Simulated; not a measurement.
# BSi2H (triplet): one geometry, many settings

Aim: run BSi2H (triplet) at one geometry under a spread of methods and options, and see what each costs and gives.

The runs use an electronic-structure code, Gaussian basis; the settings change from run to run.

27 further runs of the same task are left out: 13 that didn't finish, 14 set aside as unsound or not needed. Runs told in other sessions of the task aren't counted.

**1. The geometry**

The geometry is a PBE0/def2-TZVP stationary point (not a proven minimum).

4 atoms, charge 0, spin multiplicity 3.

Atoms are counted from 1 here; the program's logs count them from 0.

Bond lengths: Si1–B2 1.909 Å, B2–Si3 1.964 Å, Si3–H4 1.525 Å. Angles: Si1–B2–Si3 174.3°, B2–Si3–H4 91.9°.

**2. CCSD on UHF/6-31G**

in.yaml

```yaml
crystal:
  periodic: [false, false, false]
  atoms:
    - {symbol: Si, position_ang: [0.000000, -0.017428, 1.960295]}
    - {symbol: B, position_ang: [0.000000, -0.059434, 0.052180]}
    - {symbol: Si, position_ang: [0.000000, 0.091418, -1.905934]}
    - {symbol: H, position_ang: [0.000000, -1.424182, -2.074406]}
basis:
  gaussian: {orbitals: 6-31G}
magnetization: {spin_polarized: true, initial_magnetization: 2}
correlation: {method: ccsd, electrons: outside_noble_gas, diis_vectors: 4}
scf: {omitted_lower_state_checks: [cluster_reference]}
```

The run is started by

```console
$ dft run in.yaml --threads 1 --pin off --events-out ev --progress --plain --max-ram 2393MiB
```

Output, cut to the lines that bear on the results:

```text
Functional definition: HF
  name "HF"
  cite "Fock, Z. Phys. 61, 126 (1930) doi:10.1007/BF01340294"
  parent pbe
[...]
438 factors; integrals over basis functions are off by at most 2.1e-4 eV
[...]
mean field -16405.25898250 eV, -602.8821477231 hartree, gradient 2.3e-6 eV, S^2 2.234823; 19 other end points of the search recorded, 0 dependent functions left out
11 core orbitals not correlated: weight in the atoms' cores, before any rotation towards them, 1.000 or more for the frozen orbitals, at most 0.000 for the correlated occupied ones
reference -16405.25898250 eV, -602.8821477231 hartree; 7, 5 occupied and 19, 21 virtual orbitals, 438 factors
second order -2.92527903 eV of doubles, -0.00000000 eV of singles
cycle   1  -3.49675569 eV  change   -5.7e-1 eV  update   9.3e-2
[...]
cycle  34  -3.96010265 eV  change   -3.0e-6 eV  update   8.5e-6
Total energy: -16409.21908515 eV, -603.0276788111 hartree
Checks for a lower state left out: cluster_reference
```

It took 4.2 s on 1 thread of Arm Neoverse V2, shared host.

From the report: ⟨S²⟩ of the determinant 2.235 (pure triplet: 2.00); correlation -3.9601 eV; T1 0.063; largest double amplitude 0.07.

**3. CCSDT on ROHF/STO-3G**

in.yaml

```yaml
crystal:
  periodic: [false, false, false]
  atoms:
    - {symbol: Si, position_ang: [0.000000, -0.017428, 1.960295]}
    - {symbol: B, position_ang: [0.000000, -0.059434, 0.052180]}
    - {symbol: Si, position_ang: [0.000000, 0.091418, -1.905934]}
    - {symbol: H, position_ang: [0.000000, -1.424182, -2.074406]}
basis:
  gaussian: {orbitals: STO-3G}
magnetization: {spin_polarized: false, initial_magnetization: 2}
correlation: {method: ccsdt, electrons: outside_noble_gas, diis_vectors: 12}
output: {forces: true}
```

Launched as before.

Output, cut to the lines that bear on the results:

```text
Functional definition: HF
  name "HF"
  cite "Fock, Z. Phys. 61, 126 (1930) doi:10.1007/BF01340294"
  parent pbe
[...]
408 factors; integrals over basis functions are off by at most 3.1e-8 eV
[...]
mean field -16215.73941564 eV, -595.9174321018 hartree, gradient 5.9e-6 eV, S^2 2.000000; 18 other end points of the search recorded, 0 dependent functions left out
[...]
determinant -16215.73941564 eV, -595.9174321018 hartree, with singles and doubles -16219.21872308 eV, -596.0452942920 hartree
determinant -16214.15937371 eV, -595.8593666317 hartree, with singles and doubles -16217.60100847 eV, -595.9858443765 hartree
determinant -16213.67062480 eV, -595.8414054409 hartree, with singles and doubles -16218.37853244 eV, -596.0144178553 hartree
determinant -16213.58364316 eV, -595.8382089246 hartree, with singles and doubles -16218.41039803 eV, -596.0155888943 hartree
[...]
11 core orbitals not correlated: weight in the atoms' cores, before any rotation towards them, 1.000 or more for the frozen orbitals, at most 0.000 for the correlated occupied ones
reference -16215.73941564 eV, -595.9174321018 hartree; 7, 5 occupied and 6, 8 virtual orbitals, 408 factors
second order -2.31176469 eV of doubles, -0.02994745 eV of singles
cycle   1  -2.91346244 eV  change   -5.7e-1 eV  update   1.0e-1
[...]
cycle  29  -3.60806612 eV  change   -3.0e-7 eV  update   3.4e-7
[...]
Total energy: -16219.34748176 eV, -596.0500260860 hartree
Atom 0 at     0.000000    -0.017428     1.960295 Å, force     0.000000    -0.026496    -1.390356 eV/Å
Atom 1 at     0.000000    -0.059434     0.052180 Å, force    -0.000000     0.071520     0.894043 eV/Å
Atom 2 at     0.000000     0.091418    -1.905934 Å, force     0.000000    -0.635703     0.444602 eV/Å
Atom 3 at     0.000000    -1.424182    -2.074406 Å, force     0.000000     0.590678     0.051710 eV/Å
Dipole moment:    -0.000000     0.040182     0.148118 e Å
```

Wall time 4.3 s (1 thread of Arm Neoverse V2, shared host).

From the report: correlation -3.6081 eV; T1 0.051; largest double amplitude 0.14.

**4. BCCD on ROHF/STO-3G**

Edit in.yaml of step 3 so:

```diff
@@ -10,3 +10,3 @@
 magnetization: {spin_polarized: false, initial_magnetization: 2}
-correlation: {method: ccsdt, electrons: outside_noble_gas, diis_vectors: 12}
-output: {forces: true}
+correlation: {method: bccd, electrons: outside_noble_gas}
+accuracy: high
```

The command is unchanged.

Output, cut to the lines that bear on the results:

```text
Functional definition: HF
  name "HF"
  cite "Fock, Z. Phys. 61, 126 (1930) doi:10.1007/BF01340294"
  parent pbe
[...]
424 factors; integrals over basis functions are off by at most 1.2e-8 eV
[...]
mean field -16215.73941565 eV, -595.9174321023 hartree, gradient 2.5e-8 eV, S^2 2.000000; 18 other end points of the search recorded, 0 dependent functions left out
[...]
determinant -16215.73941565 eV, -595.9174321023 hartree, with singles and doubles -16219.21872391 eV, -596.0452943225 hartree
determinant -16214.15937372 eV, -595.8593666323 hartree, with singles and doubles -16217.60100640 eV, -595.9858443005 hartree
determinant -16213.67062481 eV, -595.8414054411 hartree, with singles and doubles -16218.37853190 eV, -596.0144178356 hartree
determinant -16213.58364318 eV, -595.8382089252 hartree, with singles and doubles -16218.41039755 eV, -596.0155888767 hartree
[...]
determinant -16213.43834950 eV, -595.8328694809 hartree, with singles and doubles -16218.37920420 eV, -596.0144425423 hartree
determinant -16213.28345709 eV, -595.8271772897 hartree, with singles and doubles -16217.52726522 eV, -595.9831343620 hartree
determinant -16212.96883537 eV, -595.8156151550 hartree, with singles and doubles -16217.53234250 eV, -595.9833209485 hartree
determinant -16212.70206989 eV, -595.8058117044 hartree, with singles and doubles -16215.38323054 eV, -595.9043425409 hartree
11 core orbitals not correlated: weight in the atoms' cores, before any rotation towards them, 1.000 or more for the frozen orbitals, at most 0.000 for the correlated occupied ones
reference -16215.73941565 eV, -595.9174321023 hartree; 7, 5 occupied and 6, 8 virtual orbitals, 424 factors
second order -2.31176456 eV of doubles, -0.02994746 eV of singles
cycle   1  -3.48623071 eV  change   -6.9e-3 eV  update   2.5e-2
[...]
cycle  33  -3.46031028 eV  change   1.9e-10 eV  update  8.8e-10
Total energy: -16219.19972593 eV, -596.0445961596 hartree
```

It took 2.5 s on 1 thread of Arm Neoverse V2, shared host.

From the report: correlation -3.4603 eV; largest double amplitude 0.13.

**5. BCCD(T) on UHF/cc-pVDZ**

Edit in.yaml of step 4 so:

```diff
@@ -8,5 +8,4 @@
 basis:
-  gaussian: {orbitals: STO-3G}
-magnetization: {spin_polarized: false, initial_magnetization: 2}
-correlation: {method: bccd, electrons: outside_noble_gas}
-accuracy: high
+  gaussian: {orbitals: cc-pVDZ}
+magnetization: {spin_polarized: true, initial_magnetization: 2}
+correlation: {method: bccd_t, electrons: outside_noble_gas, diis_vectors: 1}
```

The command is unchanged.

Output, cut to the lines that bear on the results:

```text
Functional definition: HF
  name "HF"
  cite "Fock, Z. Phys. 61, 126 (1930) doi:10.1007/BF01340294"
  parent pbe
[...]
546 factors; integrals over basis functions are off by at most 1.2e-3 eV
[...]
mean field -16407.67268681 eV, -602.9708497204 hartree, gradient 2.2e-6 eV, S^2 2.346178; 32 other end points of the search recorded, 0 dependent functions left out
determinant -16407.67268681 eV, -602.9708497204 hartree, with singles and doubles -16414.35557318 eV, -603.2164412644 hartree
determinant -16406.97824184 eV, -602.9453293382 hartree, with singles and doubles -16413.70673617 eV, -603.1925969442 hartree
determinant -16406.80250905 eV, -602.9388712774 hartree, with singles and doubles -16413.24931722 eV, -603.1757871078 hartree
determinant -16406.78856760 eV, -602.9383589385 hartree, with singles and doubles -16413.93245075 eV, -603.2008918022 hartree
[...]
determinant -16404.64578750 eV, -602.8596132224 hartree, with singles and doubles -16410.71430567 eV, -603.0826271516 hartree
determinant -16407.67268681 eV, -602.9708497204 hartree, with singles and doubles -16414.40916754 eV, -603.2184108209 hartree
determinant -16406.78856760 eV, -602.9383589385 hartree, with singles and doubles -16414.24228307 eV, -603.2122779298 hartree
11 core orbitals not correlated: weight in the atoms' cores, before any rotation towards them, 1.000 or more for the frozen orbitals, at most 0.000 for the correlated occupied ones
reference -16407.67268681 eV, -602.9708497204 hartree; 7, 5 occupied and 37, 39 virtual orbitals, 546 factors
second order -5.25719333 eV of doubles, -0.00000000 eV of singles
cycle   1  -6.78054399 eV  change   -4.4e-2 eV  update   3.7e-2
[...]
cycle  98  -6.73203488 eV  change    2.7e-7 eV  update   5.7e-6
perturbative correction -0.31314746 eV, -0.0115079571 hartree
Total energy: -16414.71786916 eV, -603.2297553961 hartree
```

Run time: 39 s. Hardware: 1 thread of Arm Neoverse V2, shared host.

From the report: ⟨S²⟩ of the determinant 2.346 (pure triplet: 2.00); correlation -7.0452 eV; largest double amplitude 0.07.

**6. CCSDT(Q)/B on UHF/STO-3G**

Edit in.yaml of step 5 so:

```diff
@@ -8,4 +8,4 @@
 basis:
-  gaussian: {orbitals: cc-pVDZ}
+  gaussian: {orbitals: STO-3G, fitting: {mean_field: def2-universal-jkfit}}
 magnetization: {spin_polarized: true, initial_magnetization: 2}
-correlation: {method: bccd_t, electrons: outside_noble_gas, diis_vectors: 1}
+correlation: {method: ccsdt_q_b, electrons: all}
```

Same command.

Output, cut to the lines that bear on the results:

```text
Functional definition: HF
  name "HF"
  cite "Fock, Z. Phys. 61, 126 (1930) doi:10.1007/BF01340294"
  parent pbe
[...]
349 factors; integrals over basis functions are off by at most 7.5e-3 eV
[...]
mean field -16215.82483231 eV, -595.9205711064 hartree, gradient 1.1e-6 eV, S^2 2.064451; 19 other end points of the search recorded, 0 dependent functions left out
determinant -16215.82483231 eV, -595.9205711064 hartree, with singles and doubles -16219.37169673 eV, -596.0509159699 hartree
determinant -16214.72312869 eV, -595.8800842453 hartree, with singles and doubles -16218.50226837 eV, -596.0189650669 hartree
determinant -16214.41683990 eV, -595.8688283397 hartree, with singles and doubles -16218.87952564 eV, -596.0328290157 hartree
determinant -16214.33596922 eV, -595.8658563971 hartree, with singles and doubles -16217.67393217 eV, -595.9885242729 hartree
[...]
determinant -16212.83419530 eV, -595.8106672237 hartree, with singles and doubles -16215.49187920 eV, -595.9083353056 hartree
determinant -16215.82483231 eV, -595.9205711064 hartree, with singles and doubles -16219.37945080 eV, -596.0512009267 hartree
determinant -16214.41683990 eV, -595.8688283397 hartree, with singles and doubles -16219.21207252 eV, -596.0450498883 hartree
determinant -16215.82290653 eV, -595.9205003354 hartree, with singles and doubles -16219.38020216 eV, -596.0512285386 hartree
determinant -16215.82290653 eV, -595.9205003354 hartree, with singles and doubles -16219.38079567 eV, -596.0512503497 hartree
reference -16215.82290653 eV, -595.9205003354 hartree; 18, 16 occupied and 6, 8 virtual orbitals, 349 factors
second order -2.45168972 eV of doubles, -0.00000000 eV of singles
cycle   1  -2.99429002 eV  change   -5.4e-1 eV  update   1.0e-1
[...]
cycle  26  -3.68992840 eV  change   -3.0e-6 eV  update   2.0e-6
perturbative correction -0.01280099 eV, -0.0004704279 hartree
Total energy: -16219.52563593 eV, -596.0565731310 hartree
```

Wall time 1.9 min (1 thread of Arm Neoverse V2, shared host); peak memory 1.4 GiB.

From the report: ⟨S²⟩ of the determinant 2.013 (pure triplet: 2.00); correlation -3.7027 eV; T1 0.030; largest double amplitude 0.14.

**7. The runs in one table**

```csv
level,correlated,functions,energy (eV),time
CCSD on UHF/6-31G,outside noble gas,37,-16409.2191,4.2 s
CCSDT on ROHF/STO-3G,outside noble gas,24,-16219.3475,4.3 s
BCCD on ROHF/STO-3G,outside noble gas,24,-16219.1997,2.5 s
BCCD(T) on UHF/cc-pVDZ,outside noble gas,55,-16414.7179,39 s
CCSDT(Q)/B on UHF/STO-3G,all,24,-16219.5256,1.9 min
```

**8. Summary of results**

| quantity | value |
| --- | --- |
| runs | 5 |
| quickest | BCCD on ROHF/STO-3G, 2.5 s |
| slowest | CCSDT(Q)/B on UHF/STO-3G, 1.9 min |

In words: Total energies in different bases, with other cores or another treatment of relativity can't be set against each other. CCSDT(Q)/B on UHF/STO-3G took 46 times as long as BCCD on ROHF/STO-3G; the jobs differ in more than the method.
